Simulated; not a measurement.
Species: COS, charge 0, singlet. COS (sulfanylidenemethanone, SMILES O=C=S).
B3LYP-D3(BJ)/def2-TZVP minimum from the program:
```xyz
3

O      0.0000     0.0000    -1.6805
C      0.0000     0.0000    -0.5250
S      0.0000     0.0000     1.0371
```

Total energies in hartree. Radicals and triplets start from unrestricted determinants; spin-orbit coupling is neglected. Correlated methods leave the cores frozen. No relativity.

```csv
species,HF/cc-pV(T+d)Z,CCSD(T)/cc-pV(T+d)Z,HF/cc-pV(Q+d)Z,CCSD(T)/cc-pV(Q+d)Z,CCSDT(Q)/cc-pV(T+d)Z
"1: COS (sulfanylidenemethanone, SMILES S=C=O)",-510.34174,-510.92169,-510.35367,-510.97233,-510.92435
2: O (triplet),-74.81176,-74.97396,-74.81729,-74.99357,-74.97430
3: C (triplet),-37.69157,-37.78076,-37.69331,-37.78654,-37.78126
4: S (triplet),-397.50938,-397.65444,-397.51264,-397.66785,-397.65537
```

Question: Work out the enthalpy of formation at 298 K (by atomisation, with harmonic B3LYP-D3(BJ) thermal terms and the atoms' measured values of the G2/97 table; no spin-orbit terms) in kcal/mol: take Hartree-Fock from cc-pV(Q+d)Z, extrapolate the CCSD(T) correlation energy as X^-3 (X = 3, 4), and add CCSDT(Q) - CCSD(T) in cc-pV(T+d)Z. The further terms named in the bracket sum to +0.47880 hartree. 1 hartree = 627.51 kcal/mol.

Answer: 
Species 1: correlation (64·(-0.61866) - 27·(-0.57995))/37 = -0.64691; step -0.00266; E1 = -510.35367 + (-0.64691) + (-0.00266) = -511.00324
Species 2: correlation (64·(-0.17628) - 27·(-0.16220))/37 = -0.18655; step -0.00034; E2 = -74.81729 + (-0.18655) + (-0.00034) = -75.00418
Species 3: correlation (64·(-0.09323) - 27·(-0.08919))/37 = -0.09618; step -0.00050; E3 = -37.69331 + (-0.09618) + (-0.00050) = -37.78999
Species 4: correlation (64·(-0.15521) - 27·(-0.14506))/37 = -0.16262; step -0.00093; E4 = -397.51264 + (-0.16262) + (-0.00093) = -397.67619
+1·E1 -1·E2 -1·E3 -1·E4 +0.47880 = -0.05408 hartree = -33.9 kcal/mol. Measured: -33.1 kcal/mol, -138.5 kJ/mol (G2/97 table in ASE (Curtiss et al.)); atomic spin-orbit terms, which the calculations lack, would raise the computed values. The composite differs from it by -0.8 kcal/mol; core, relativistic and spin-orbit terms are not in it.
